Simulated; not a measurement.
# C3H5NO: single points with varied inputs, part 2 of 2

Gaussian basis; the settings change from run to run.

### Step 7. PBE-QIDH/6-31G

Contents of in.yaml:

```yaml
crystal:
  periodic: [false, false, false]
  atoms:
    - {symbol: N, position_ang: [-0.213877, 0.207279, 1.482892]}
    - {symbol: C, position_ang: [-0.228382, 0.608676, 0.081629]}
    - {symbol: C, position_ang: [0.538242, -0.352335, -0.782572]}
    - {symbol: C, position_ang: [-0.048165, -1.325997, -1.431808]}
    - {symbol: O, position_ang: [-0.578114, -2.170640, -2.020017]}
    - {symbol: H, position_ang: [-0.662265, 0.914070, 2.054969]}
    - {symbol: H, position_ang: [0.739895, 0.117094, 1.811974]}
    - {symbol: H, position_ang: [-1.270717, 0.644433, -0.246218]}
    - {symbol: H, position_ang: [0.188163, 1.611046, -0.095606]}
    - {symbol: H, position_ang: [1.618318, -0.304526, -0.852342]}
basis:
  gaussian: {orbitals: 6-31G}
hamiltonian: {xc: {name: PBE-QIDH}}
```

On the command line:

```console
> dft run in.yaml --threads 2 --pin off --events-out ev --progress --plain --max-ram 4352MiB
```

The program printed, shortened:

```text
Functional definition: PBE-QIDH
  name "PBE-QIDH"
  cite "Brémond, Sancho-García, Pérez-Jiménez & Adamo, J. Chem. Phys. 141, 031101 (2014) doi:10.1063/1.4890314"
  cite "Perdew, Burke & Ernzerhof, Phys. Rev. Lett. 77, 3865 (1996) doi:10.1103/PhysRevLett.77.3865"
[...]
748 factors; integrals over basis functions are off by at most 2.1e-4 eV
[...]
mean field -6707.00149953 eV, -246.4777589389 hartree, gradient 6.1e-6 eV, S^2 0.000000; 0 other end points of the search recorded, 0 dependent functions left out
5 core orbitals not correlated: weight in the atoms' cores, before any rotation towards them, 1.000 or more for the frozen orbitals, at most 0.000 for the correlated occupied ones
reference -6707.00150592 eV, -246.4777591736 hartree; 14, 14 occupied and 36, 36 virtual orbitals, 748 factors
second order -15.71327146 eV of doubles, -0.00000000 eV of singles
Total energy: -6712.23926307 eV, -246.6702431987 hartree
```

It took 1.3 s on 2 threads of Arm Neoverse V2, shared host.

### Step 8. rPW86-PBE/6-31G*

Options: charge +1, multiplicity 2, restricted open-shell orbitals, atoms shaken by 0.08 Å.

Contents of in.yaml:

```yaml
crystal:
  periodic: [false, false, false]
  atoms:
    - {symbol: N, position_ang: [-0.063661, 0.131909, 1.437619]}
    - {symbol: C, position_ang: [-0.238519, 0.616326, 0.127871]}
    - {symbol: C, position_ang: [0.548500, -0.492977, -0.698198]}
    - {symbol: C, position_ang: [0.098760, -1.233254, -1.306326]}
    - {symbol: O, position_ang: [-0.565133, -2.142154, -1.971300]}
    - {symbol: H, position_ang: [-0.613817, 0.857491, 1.946680]}
    - {symbol: H, position_ang: [0.828352, 0.040820, 1.777884]}
    - {symbol: H, position_ang: [-1.225088, 0.625123, -0.387161]}
    - {symbol: H, position_ang: [0.202651, 1.580924, -0.040061]}
    - {symbol: H, position_ang: [1.648180, -0.289504, -0.949173]}
basis:
  gaussian: {orbitals: "6-31G*"}
total_charge: 1
magnetization: {spin_polarized: false, initial_magnetization: 1}
hamiltonian: {xc: {name: rPW86-PBE}}
output: {forces: true}
```

The command is unchanged.

The program printed, shortened:

```text
Functional definition: rPW86-PBE
  name "rPW86-PBE"
  cite "Murray, Lee & Langreth, J. Chem. Theory Comput. 5, 2754 (2009) doi:10.1021/ct900365q"
  cite "Perdew, Burke & Ernzerhof, Phys. Rev. Lett. 77, 3865 (1996) doi:10.1103/PhysRevLett.77.3865"
  parent pbe
[...]
1028 factors; their error is unknown
[...]
mean field -6728.52167201 eV, -247.2686106904 hartree, gradient 1.8e-5 eV, S^2 0.750000; 3 other end points of the search recorded, 0 dependent functions left out
[...]
reference -6728.52173846 eV, -247.2686131326 hartree; 19, 18 occupied and 66, 67 virtual orbitals, 1028 factors
Total energy: -6728.52173846 eV, -247.2686131326 hartree
Atom 0 at    -0.063661     0.131909     1.437619 Å, force    -4.982513     2.414428     0.048860 eV/Å
Atom 1 at    -0.238519     0.616326     0.127871 Å, force     1.545491    -1.872863    -2.525238 eV/Å
Atom 2 at     0.548500    -0.492977    -0.698198 Å, force    16.018178    25.104849    17.837107 eV/Å
Atom 3 at     0.098760    -1.233254    -1.306326 Å, force   -18.883706   -29.487754   -22.588584 eV/Å
Atom 4 at    -0.565133    -2.142154    -1.971300 Å, force     3.626838     4.651222     3.236915 eV/Å
Atom 5 at    -0.613817     0.857491     1.946680 Å, force     0.075760    -1.318514     1.217327 eV/Å
Atom 6 at     0.828352     0.040820     1.777884 Å, force     3.186548    -0.399952     1.019923 eV/Å
Atom 7 at    -1.225088     0.625123    -0.387161 Å, force    -0.220531     0.002310     1.251447 eV/Å
Atom 8 at     0.202651     1.580924    -0.040061 Å, force     0.531630     0.979405    -0.265248 eV/Å
Atom 9 at     1.648180    -0.289504    -0.949173 Å, force    -0.897694    -0.073131     0.767492 eV/Å
Dipole moment:     0.391500     0.842376     0.572785 e Å
```

Run time: 18 s. Hardware: 2 threads of Arm Neoverse V2, shared host; peak memory 0.26 GiB.

Largest force 41.670 eV/Å.

### Step 9. B2GP-PLYP/def2-SVPD

Set apart from the defaults: charge -1, multiplicity 2, atoms shaken by 0.15 Å, a point charge of 0.50 e beside it, high accuracy.

Contents of in.yaml:

```yaml
crystal:
  periodic: [false, false, false]
  atoms:
    - {symbol: N, position_ang: [-0.420181, -0.030346, 1.578305]}
    - {symbol: C, position_ang: [-0.175502, 0.638898, 0.096404]}
    - {symbol: C, position_ang: [0.656844, -0.336753, -0.731348]}
    - {symbol: C, position_ang: [0.084107, -1.161567, -1.421071]}
    - {symbol: O, position_ang: [-0.473891, -2.018357, -2.120993]}
    - {symbol: H, position_ang: [-0.794251, 1.159730, 2.072735]}
    - {symbol: H, position_ang: [0.565986, 0.353743, 1.676021]}
    - {symbol: H, position_ang: [-1.214418, 0.383956, -0.362388]}
    - {symbol: H, position_ang: [0.053540, 1.306649, -0.081303]}
    - {symbol: H, position_ang: [1.758101, 0.000796, -0.755998]}
basis:
  gaussian: {orbitals: def2-SVPD, point_charges: [{charge: 0.50, position_ang: [5.409, -0.012, -0.951]}]}
total_charge: -1
magnetization: {spin_polarized: true, initial_magnetization: 1}
hamiltonian: {xc: {name: B2GP-PLYP}}
accuracy: high
output: {forces: true}
```

Launched as before.

The program printed, shortened:

```text
Functional definition: B2GP-PLYP
  name "B2GP-PLYP"
  cite "Karton, Tarnopolsky, Lamère, Schatz & Martin, J. Phys. Chem. A 112, 12868 (2008) doi:10.1021/jp801805p"
  cite "Becke, Phys. Rev. A 38, 3098 (1988) doi:10.1103/PhysRevA.38.3098"
  cite "Lee, Yang & Parr, Phys. Rev. B 37, 785 (1988) doi:10.1103/PhysRevB.37.785"
[...]
2906 factors; integrals over basis functions are off by at most 3.5e-9 eV
[...]
mean field -6698.04536315 eV, -246.1486269977 hartree, gradient 7.7e-8 eV, S^2 0.764585; 2 other end points of the search recorded, 0 dependent functions left out
5 core orbitals not correlated: weight in the atoms' cores, before any rotation towards them, 1.000 or more for the frozen orbitals, at most 0.000 for the correlated occupied ones
reference -6698.04538291 eV, -246.1486277238 hartree; 15, 14 occupied and 123, 124 virtual orbitals, 2906 factors
[...]
Atom 0 at    -0.420181    -0.030346     1.578305 Å, force     1.673919     8.252318    -0.276666 eV/Å
Atom 1 at    -0.175502     0.638898     0.096404 Å, force   -16.680334   -41.628225     7.304164 eV/Å
Atom 2 at     0.656844    -0.336753    -0.731348 Å, force     3.103537     5.708265     4.346671 eV/Å
Atom 3 at     0.084107    -1.161567    -1.421071 Å, force    -4.143388    -6.802486    -5.149295 eV/Å
Atom 4 at    -0.473891    -2.018357    -2.120993 Å, force     1.029673     0.877807     0.562383 eV/Å
Atom 5 at    -0.794251     1.159730     2.072735 Å, force     0.660647    -4.436703    -1.195710 eV/Å
Atom 6 at     0.565986     0.353743     1.676021 Å, force    -0.257581    -1.665024     1.574044 eV/Å
Atom 7 at    -1.214418     0.383956    -0.362388 Å, force     1.481584     1.449475     0.702000 eV/Å
Atom 8 at     0.053540     1.306649    -0.081303 Å, force    12.949636    38.415354    -7.928484 eV/Å
Atom 9 at     1.758101     0.000796    -0.755998 Å, force     0.539070    -0.163518     0.036948 eV/Å
Dipole moment:    -0.508088     0.554747     0.432925 e Å
```

It took 71 s on 2 threads of Arm Neoverse V2, shared host; peak memory 1.1 GiB.

Largest force 45.437 eV/Å, ⟨S²⟩ 0.765.

### Step 10. r2SCAN/def2-TZVP

This run has D3(BJ) with three-body dispersion.

Contents of in.yaml:

```yaml
crystal:
  periodic: [false, false, false]
  atoms:
    - {symbol: N, position_ang: [-0.213877, 0.207279, 1.482892]}
    - {symbol: C, position_ang: [-0.228382, 0.608676, 0.081629]}
    - {symbol: C, position_ang: [0.538242, -0.352335, -0.782572]}
    - {symbol: C, position_ang: [-0.048165, -1.325997, -1.431808]}
    - {symbol: O, position_ang: [-0.578114, -2.170640, -2.020017]}
    - {symbol: H, position_ang: [-0.662265, 0.914070, 2.054969]}
    - {symbol: H, position_ang: [0.739895, 0.117094, 1.811974]}
    - {symbol: H, position_ang: [-1.270717, 0.644433, -0.246218]}
    - {symbol: H, position_ang: [0.188163, 1.611046, -0.095606]}
    - {symbol: H, position_ang: [1.618318, -0.304526, -0.852342]}
basis:
  gaussian: {orbitals: def2-TZVP}
hamiltonian: {xc: {name: r2SCAN}, dispersion: d3bjatm}
output: {forces: true}
```

Same command.

The program printed, shortened:

```text
Functional definition: r2SCAN
  name "r2SCAN"
  cite "Furness, Kaplan, Ning, Perdew & Sun, J. Phys. Chem. Lett. 11, 8208 (2020) doi:10.1021/acs.jpclett.0c02405"
  cite "Furness, Kaplan, Ning, Perdew & Sun, J. Phys. Chem. Lett. 11, 9248 (2020) doi:10.1021/acs.jpclett.0c03077"
  parent r2scan
[...]
1066 factors; their error is unknown
[...]
mean field -6727.22385023 eV, -247.2209166198 hartree, gradient 2.4e-5 eV, S^2 0.000000; 0 other end points of the search recorded, 0 dependent functions left out
[...]
reference -6727.22386039 eV, -247.2209169934 hartree; 19, 19 occupied and 166, 166 virtual orbitals, 1066 factors
Total energy: -6727.27309173 eV, -247.2227262115 hartree
Atom 0 at    -0.213877     0.207279     1.482892 Å, force    -0.061700    -0.159393     0.165474 eV/Å
Atom 1 at    -0.228382     0.608676     0.081629 Å, force    -0.060221     0.127747    -0.120781 eV/Å
Atom 2 at     0.538242    -0.352335    -0.782572 Å, force     0.111549     0.016021    -0.043094 eV/Å
Atom 3 at    -0.048165    -1.325997    -1.431808 Å, force     0.192639     0.266087     0.204976 eV/Å
Atom 4 at    -0.578114    -2.170640    -2.020017 Å, force    -0.256437    -0.382318    -0.269319 eV/Å
Atom 5 at    -0.662265     0.914070     2.054969 Å, force    -0.027405     0.065681     0.041076 eV/Å
Atom 6 at     0.739895     0.117094     1.811974 Å, force     0.078092     0.011823     0.016664 eV/Å
Atom 7 at    -1.270717     0.644433    -0.246218 Å, force    -0.022883    -0.000382     0.001505 eV/Å
Atom 8 at     0.188163     1.611046    -0.095606 Å, force     0.025496     0.041635    -0.017745 eV/Å
Atom 9 at     1.618318    -0.304526    -0.852342 Å, force     0.020868     0.013100     0.021243 eV/Å
Dipole moment:     0.252146     0.473396     0.200474 e Å
```

Run time: 4.9 s. Hardware: 2 threads of Arm Neoverse V2, shared host.

Largest force 0.533 eV/Å, dipole 2.75 D.

### Step 11. All runs side by side

| level | charge | multiplicity | geometry | functions | energy (eV) | time |
| --- | --- | --- | --- | --- | --- | --- |
| wB97M-V/def2-TZVPD | 0 | 1 | relaxed, point charge | 233 | -6728.385 | 15 s |
| r2SCAN0/def2-mTZVP | 0 | 1 | relaxed | 115 | -6725.647 | 3.5 s |
| LC-wPBE/STO-3G | 0 | 1 | relaxed | 30 | -6638.601 | 1.4 s |
| r2SCAN50/def2-SVP | 0 | 1 | relaxed | 95 | -6717.643 | 2.5 s |
| B2GP-PLYP/ANO-RCC-VTZP | 0 | 1 | relaxed | 220 | -6728.167 | 7.1 min |
| PBE-QIDH/6-31G | 0 | 1 | relaxed | 55 | -6712.239 | 1.3 s |
| rPW86-PBE/6-31G* | 1 | 2 | shaken | 85 | -6728.522 | 18 s |
| B2GP-PLYP/def2-SVPD | -1 | 2 | shaken, point charge | 143 | -6707.562 | 71 s |
| r2SCAN/def2-TZVP | 0 | 1 | relaxed | 185 | -6727.273 | 4.9 s |

### Step 12. Outcome

The summary covers parts 1 to 2.

```
                                         quantity                            value
                                             runs                                9
                                         quickest            PBE-QIDH/6-31G, 1.3 s
                                          slowest  B2GP-PLYP/ANO-RCC-VTZP, 7.1 min
spread of total energies, same state and geometry                          89.6 eV
                  dipole, same state and geometry                   1.90 to 2.93 D
```

In words: Run time spans a factor of 327, from PBE-QIDH/6-31G to B2GP-PLYP/ANO-RCC-VTZP. The jobs differ in tasks and options as well as level. The totals spread over 90 eV; they can't be compared across methods or bases. At the PBE0-D4/def2-TZVP geometry and in the same state, runs without warnings or point charges leave forces up to 6.52 eV/Å (LC-wPBE/STO-3G). At that geometry and state the dipole changes by 54 % between the lowest and highest value.
